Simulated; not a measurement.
According to plane-wave PAW LDA, Mg$_{2}$Si in the fluorite or antifluorite type structure (Fm-3m) relaxes to a = 6.260 Å. Si has 8 nearest neighbours from 2.71 Å (cubic); Mg has 4 nearest neighbours from 2.71 Å (tetrahedral). Its formation energy from the elements is -172 meV/atom, with no fitted shifts.

The Kohn–Sham gap is 0.11 eV (indirect). The valence maximum lies at Γ and the conduction minimum at X (3 equivalent valleys). The electron mass is 0.19, 0.19, 0.58 mₑ (principal values).

The bulk modulus is 59.0 GPa. The relaxed-ion elastic constants in GPa are C11 = 124, C12 = 26.6, C44 = 49.0. The elastic constants imply a Debye temperature near 582 K. The phonon dispersion is stable (no imaginary branch). Without the LO–TO term the highest mode at Γ lies at 287 cm⁻¹.

Measured, for comparison: gap (eV) 0.77 [indirect, Γ–X; temperature not stated; as given in Byungki Ryu, Sungjin Park, Eun-Ae Choi et al., Journal of the Korean Physical Society (2019), arXiv:1905.06140] against 0.11; B₀ (GPa) 55.0 [temperature not stated; sources disagree; as given in M. Råsander, M. A. Moram, The Journal of Chemical Physics (2015), arXiv:1505.02379] against 59.0; C11 (GPa) 121 [temperature not stated; as given in M. Råsander, M. A. Moram, The Journal of Chemical Physics (2015), arXiv:1505.02379] against 124. The calculation is for a static lattice.

The cell was relaxed with LDA under the symmetry of its start. The references are the lowest solids computed at this level, not always the standard phases.

Potentials: the later of the program's two PAW sets.
